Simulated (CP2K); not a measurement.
**PBE/TZV2P-MOLOPT-PBE-GTH (core potential) run of C6H6 (fulvene)**

Aim: a single-point energy of C6H6 (fulvene). 

Program for the calculation: CP2K 2026.2.

1 further run of the same task is left out (set aside as unsound or not needed).

## 1. Starting point

The species is C6H6 (12 atoms), meant as a singlet with charge 0. SMILES: `C=C1C=CC=C1`. The coordinates come from a PBE0-D4/def2-TZVP relaxation.

Bond lengths: C1–C2 1.336 Å, C2–C3 1.465 Å, C3–C4 1.346 Å, C4–C5 1.466 Å, C2–C6 1.465 Å, C5–C6 1.346 Å, C1–H7 1.084 Å, C1–H8 1.084 Å, C3–H9 1.081 Å, C4–H10 1.082 Å, C5–H11 1.082 Å, C6–H12 1.081 Å. Some angles: C1–C2–C3 126.8°, C1–C2–C6 126.8°, C3–C2–C6 106.3°, C2–C3–C4 107.8°, C3–C4–C5 109.0°, C4–C5–C6 109.0°, C2–C6–C5 107.8°, C2–C1–H7 121.3°, C2–C1–H8 121.3°, C2–C3–H9 124.6°.

## 2. A single-point energy at PBE/TZV2P-MOLOPT-PBE-GTH (core potential)

Input file calc.inp:

```
&GLOBAL
 PROJECT_NAME calc
 RUN_TYPE ENERGY
 PRINT_LEVEL MEDIUM
&END GLOBAL

&FORCE_EVAL
 METHOD Quickstep
 &DFT
  BASIS_SET_FILE_NAME BASIS_MOLOPT_UZH
  POTENTIAL_FILE_NAME POTENTIAL_UZH
  CHARGE 0
  MULTIPLICITY 1
  &QS
   METHOD GPW
   EPS_DEFAULT 1.0E-10
  &END QS
  &MGRID
   CUTOFF 400
   REL_CUTOFF 50
   NGRIDS 4
  &END MGRID
  &POISSON
   PERIODIC NONE
   POISSON_SOLVER MULTIPOLE
  &END POISSON
  &SCF
   SCF_GUESS ATOMIC
   EPS_SCF 1.0E-06
   MAX_SCF 150
   ADDED_MOS 10
   &DIAGONALIZATION
    ALGORITHM STANDARD
   &END DIAGONALIZATION
   &MIXING
    METHOD DIRECT_P_MIXING
    ALPHA 0.4
   &END MIXING
  &END SCF
  &XC
   &XC_FUNCTIONAL PBE
   &END XC_FUNCTIONAL
  &END XC
  &PRINT
   &MOMENTS
    PERIODIC F
    REFERENCE COM
    MAX_MOMENT 1
   &END MOMENTS
   &MO ON
    ENERGIES T
    OCCUPATION_NUMBERS T
    NDIGITS 6
    &EACH
     QS_SCF 0
    &END EACH
    ADD_LAST NUMERIC
   &END MO
   &HIRSHFELD OFF
   &END HIRSHFELD
  &END PRINT
 &END DFT
 &SUBSYS
  &CELL
   ABC [angstrom] 10.1 11.4 11.1
   PERIODIC NONE
  &END CELL
  &COORD
   C     -0.818100    -1.597600     0.906600
   C     -0.269900    -0.537800     0.305500
   C      0.652900     0.430400     0.902600
   C      0.964800     1.337500    -0.041700
   C      0.261500     0.997400    -1.282700
   C     -0.471600    -0.113400    -1.081700
   H     -1.493400    -2.259800     0.376500
   H     -0.605400    -1.830200     1.944100
   H      1.002400     0.394600     1.924400
   H      1.624900     2.186300     0.076600
   H      0.333200     1.561600    -2.202900
   H     -1.104400    -0.624200    -1.793300
  &END COORD
  &TOPOLOGY
   &CENTER_COORDINATES
   &END CENTER_COORDINATES
  &END TOPOLOGY
  &KIND C
   BASIS_SET TZV2P-MOLOPT-PBE-GTH-q4
   POTENTIAL GTH-PBE-q4
  &END KIND
  &KIND H
   BASIS_SET TZV2P-MOLOPT-PBE-GTH-q1
   POTENTIAL GTH-PBE-q1
  &END KIND
 &END SUBSYS
&END FORCE_EVAL
```

On the command line:

```
$ OMP_NUM_THREADS=1 cp2k.psmp calc.inp > calc.out
```

Q: Predict the results. Wanted: total energy; dipole moment; HOMO energy; LUMO energy; HOMO–LUMO gap.

Computed results:

Level: PBE/TZV2P-MOLOPT-PBE-GTH (core potential).

| quantity | value |
| --- | --- |
| total energy | -37.63149 Eh |
| dipole moment | 0.60 D |
| HOMO energy | -5.32 eV |
| LUMO energy | -2.74 eV |
| HOMO–LUMO gap | 2.58 eV |

**Reading.** The measured dipole moment is 0.42 D (NIST CCCBDB); the computed value is 0.18 D (44 %) too high.

**Sources of the measured values.**

From NIST CCCBDB, for the gas: dipole moment 0.42 D.

The CP2K run behind this (12 atoms in its input) took 25 s of wall time on one thread of Arm Neoverse V2. The host was shared, so the time is rough.
